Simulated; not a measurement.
GaNi (CsCl type, space group No. 221), PBEsol (plane waves, PAW), all energies at zero smearing, with the estimated change up to a 700 eV cutoff added, with one set of potentials and settings (totals compare only within such a set). Cell of 2 atoms (1 Ga, 1 Ni): -9549.017 eV.

| element | reference phase | E (eV/atom) |
|---|---|---|
| Ga | Cmce, 4 atoms in the cell | -3743.2073 |
| Ni | Fm-3m, 1 atoms in the cell, spin-polarised | -5804.9838 |

Formation energy per atom, worked out: (-9549.017 − 1×(-3743.2073) − 1×(-5804.9838))/2 = -0.413 eV/atom (-40 kJ per mol of atoms), at 0 K, without zero-point energy or fitted corrections.

Measured, for comparison: ΔH_f (eV/atom) -0.47 [room temperature; 298 K; as given in Amanda Wang, Ryan Kingsbury, Matthew McDermott et al., Scientific Reports (2021), doi:10.1038/s41598-021-94550-5] against -0.41. The calculation is for a static lattice.

Space group Pm-3m (CsCl type). The cell is a constructed one: a structure type filled with these elements; the Crystallography Open Database files this formula in space group No. 221, but the cells were not matched. Whether it is the stable phase at ambient conditions was not checked. The PBEsol relaxation kept the symmetry of its start; its stability against distortions is not shown here. The workflow began spin-polarised and lost its moments. The references are the lowest solids computed at this level, not always the standard phases.

Potentials: the earlier of the program's two PAW sets. The files were generated under PBE; for other functionals the program regenerates the frozen cores, and for LDA and PBEsol the local potential too.
